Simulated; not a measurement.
# H2O (water) at PBE0/aug-cc-pVTZ

Aim: the vertical singlet–triplet gap of H2O (water) at PBE0/aug-cc-pVTZ, from 2 runs. 

The calculation is run with an electronic-structure code.

24 further runs of the same task are left out: 24 set aside as unsound or not needed.

**Experimental background.**

The water molecule has been measured as vapour, isolated in solid neon, and enclosed singly in $\mathrm{C_{60}}$, where the cage alters its properties.

Infrared absorption of solid $\mathrm{H_2O@C_{60}}$ at 5 K puts the bending fundamental $\nu_2$ at $1569.2\ \mathrm{cm^{-1}}$ for ortho and $1571.0\ \mathrm{cm^{-1}}$ for para water, and the symmetric stretch $\nu_1$ at $3573.2$ and $3573.7\ \mathrm{cm^{-1}}$ respectively [2]. The antisymmetric stretch $\nu_3$, an average of two rovibrational lines, is $3659.6\ \mathrm{cm^{-1}}$ [2]. Combination bands lie at $5205.2$ ($\nu_2+\nu_3$), $6716.6$ ($2\nu_2+\nu_3$, 10 K) and $7065.8\ \mathrm{cm^{-1}}$ ($\nu_1+\nu_3$) [2]. The overtones $2\nu_2$, $3105.5\ \mathrm{cm^{-1}}$ at 10 K, and $2\nu_1$, $7027.0\ \mathrm{cm^{-1}}$, are estimates from para lines less their rotational energy [2]. Relative to free water, the cage lowers the bend and its overtone by 1.6% and the other frequencies by about 2.4% [2]. In solid neon at 6.5 K, a water band in the bending region appears at $1595.9\ \mathrm{cm^{-1}}$ [3]. Anharmonicity places the fundamentals of free water below its harmonic wavenumbers, by roughly $180\ \mathrm{cm^{-1}}$ for the stretches and $50\ \mathrm{cm^{-1}}$ for the bend, and the cage shift is additional.

The caged molecule also absorbs at $110\ \mathrm{cm^{-1}}$ through quantised motion of its centre of mass [2]. Fitted ground-state rotational constants, which absorb translation–rotation coupling, are $A=24.15\pm0.17$, $B=15.3\pm0.8$ and $C=8.48\pm0.07\ \mathrm{cm^{-1}}$ [2]. The dipole moment is $0.50\pm0.05$ D from infrared intensities, against $0.51\pm0.05$ D from earlier dielectric measurements [2]. Both are about a quarter of the free-molecule value, a reduction ascribed to the opposing dipole induced in the cage [2].

For $\mathrm{H_2{}^{17}O}$ vapour at 0.1–0.3 Pa, Lamb-dip spectroscopy gives $216698971.73\pm0.02$ MHz for the $1_{11}\leftarrow0_{00}$ line of the $(200)\leftarrow(000)$ overtone, with hyperfine structure removed [4]. This is a single rovibrational line, not the band origin. The $^{17}\mathrm{O}$ quadrupole coupling constants in the excited (200) state are $\chi_{aa}=-8.86\pm0.09$ and $\chi_{bb}=-1.86\pm0.14$ MHz, with $3\sigma$ uncertainties [4].

Electron impact gives an appearance energy of $12.6\pm0.5$ eV for $\mathrm{H_2O^+}$, measured on residual water from a copper carboxylate sample [5]. Emission from excited $\mathrm{H_2O^+}$ in high bending levels begins at $15.8\pm0.3$ eV, compared with an earlier $15.0\pm0.5$ eV [1]; these are not lowest ionisation energies.

Dissociation to $\mathrm{OH}(A\,^2\Sigma^+)$ has an emission threshold of $9.4\pm0.3$ eV, just above the thermochemical minimum, while an earlier measurement gave $9.0\pm0.3$ eV [1]. The two agree within their uncertainties. Balmer-$\alpha$ emission from the hydrogen fragment starts at $17.74\pm0.3$ eV, and emission from $\mathrm{OH^+}(A\,^3\Pi)$ at about $23.0\pm0.3$ eV [1]. The latter exceeds its thermochemical minimum by more than 1 eV, so it is better read as an onset of detectable emission than as a reaction energy.

Sources

[1] "Diagnostics of collisions between electrons and water molecules in near-ultraviolet and visible wavelengths" (2019, arXiv:1909.08878)
[2] "Infrared spectroscopy of endohedral water in C$_{60}$" (2021, arXiv:2102.06389)
[3] "Separate silicate and carbonaceous solids formed from mixed atomic and molecular species diffusing in neon ice" (2020, arXiv:2002.10728)
[4] "Hyperfine-Resolved Near-Infrared Spectra of H217O" (2021, doi:10.1021/acs.jpca.1c05681)
[5] "Electron interaction with copper(II) carboxylate compounds" (2018, doi:10.3762/bjnano.9.38)

This is context; the session makes no direct comparison.

**1. The system as given**

H2O has 3 atoms, charge 0, and is taken as a singlet. SMILES: `O`. The shape is that of a PBE0-D4/def2-TZVP optimisation.

Bond lengths: O1–H2 0.960 Å, O1–H3 0.960 Å. Angles: H2–O1–H3 105.1°.

**2. A single-point energy at PBE0/aug-cc-pVTZ**

input.yaml

```yaml
crystal:
  periodic: [false, false, false]
  atoms:
    - symbol: O
      position_ang: [-0.302700, 0.200200, -0.140600]
    - symbol: H
      position_ang: [0.466500, 0.548400, 0.315300]
    - symbol: H
      position_ang: [-0.163800, -0.748600, -0.174700]
basis:
  gaussian:
    orbitals: aug-cc-pVTZ
hamiltonian:
  xc: pbe0
accuracy: high
output:
  orbitals: {seedname: orbitals}
```

Command:

```bash
$ dft run input.yaml --threads 1 --pin off --max-ram 3480MiB --events-out events.jsonl --progress --plain --runs-dir runs
```

The program printed:

```text
Warning: RAYON_NUM_THREADS=1 ignored (pool sized by the plan → 1); use --threads N
Functional definition: PBE0
  name "PBE0"
  parameter a = 0.25
  parameter kappa = 0.804
  parameter beta = 0.06672455060314922
  exchange = (1 - a)*pbe_x(kappa = kappa, mu = beta*pi^2/3) + a*exact_x
  correlation = pbe_c(beta = beta)
1351 factors; integrals over basis functions are off by at most 2.9e-9 eV
mean field evaluation 1: about -2074.2531 eV, gradient 5.2e1 eV
mean field evaluation 2: about -2066.8752 eV, gradient 8.2e1 eV
mean field evaluation 4: about -2078.4049 eV, gradient 3.2e-1 eV
mean field evaluation 8: about -2078.4056 eV, gradient 3.9e-3 eV
mean field evaluation 16: about -2078.4056 eV, gradient 8.0e-8 eV
mean field -2078.40558071 eV, -76.3799962972 hartree, gradient 8.0e-8 eV, S^2 0.000000; 0 other end points of the search recorded, 0 dependent functions left out
reference -2078.40558328 eV, -76.3799963915 hartree; 5, 5 occupied and 87, 87 virtual orbitals, 1351 factors
Total energy: -2078.40558328 eV, -76.3799963915 hartree
```

It took 1.6 s on 1 thread of Arm Neoverse V2, shared host; peak memory 0.16 GiB.

**3. The triplet at the same level**

in.yaml

```yaml
basis:
  gaussian:
    orbitals: aug-cc-pVTZ
crystal:
  periodic: [false, false, false]
  atoms:
    - {symbol: O, position_ang: [-0.302700, 0.200200, -0.140600]}
    - {symbol: H, position_ang: [0.466500, 0.548400, 0.315300]}
    - {symbol: H, position_ang: [-0.163800, -0.748600, -0.174700]}
hamiltonian:
  xc: {name: PBE0}
accuracy: high
magnetization:
  spin_polarized: true
  initial_magnetization: 2
output: {orbitals: {seedname: orbitals}}
```

Command:

```bash
$ dft run in.yaml --threads 1 --pin off --max-ram 3480MiB --events-out events.jsonl --progress --plain --runs-dir runs
```

The program printed:

```text
Warning: RAYON_NUM_THREADS=1 ignored (pool sized by the plan → 1); use --threads N
Functional definition: PBE0
  name "PBE0"
  parameter a = 0.25
  parameter kappa = 0.804
  parameter beta = 0.06672455060314922
  exchange = (1 - a)*pbe_x(kappa = kappa, mu = beta*pi^2/3) + a*exact_x
  correlation = pbe_c(beta = beta)
1351 factors; integrals over basis functions are off by at most 2.9e-9 eV
mean field evaluation 1: about -2070.8703 eV, gradient 1.3e1 eV
mean field evaluation 2: about -2070.9561 eV, gradient 1.2e1 eV
mean field evaluation 4: about -2071.4044 eV, gradient 1.8e-1 eV
mean field evaluation 8: about -2071.4034 eV, gradient 7.3e-3 eV
mean field evaluation 16: about -2071.4034 eV, gradient 3.1e-7 eV
mean field -2071.40337932 eV, -76.1226701423 hartree, gradient 7.2e-8 eV, S^2 2.002253; 0 other end points of the search recorded, 0 dependent functions left out
reference -2071.40338176 eV, -76.1226702321 hartree; 6, 4 occupied and 86, 88 virtual orbitals, 1351 factors
Total energy: -2071.40338176 eV, -76.1226702321 hartree
```

Run time: 2.6 s. Hardware: 1 thread of Arm Neoverse V2, shared host; peak memory 0.19 GiB.

**4. Outcome**

At PBE0/aug-cc-pVTZ:

```
                                        quantity         value
                           singlet: total energy  -76.38000 Eh
                            singlet: HOMO energy      -9.08 eV
                            singlet: LUMO energy      -0.34 eV
                          singlet: HOMO–LUMO gap       8.74 eV
                           triplet: total energy  -76.12267 Eh
     triplet: HOMO energy (highest over α and β)      -3.64 eV
                                   triplet: ⟨S²⟩         2.002
vertical energy of the triplet above the singlet      7.002 eV
```

**Reading.** At this shape the triplet lies 7.00 eV (676 kJ/mol) above the singlet.
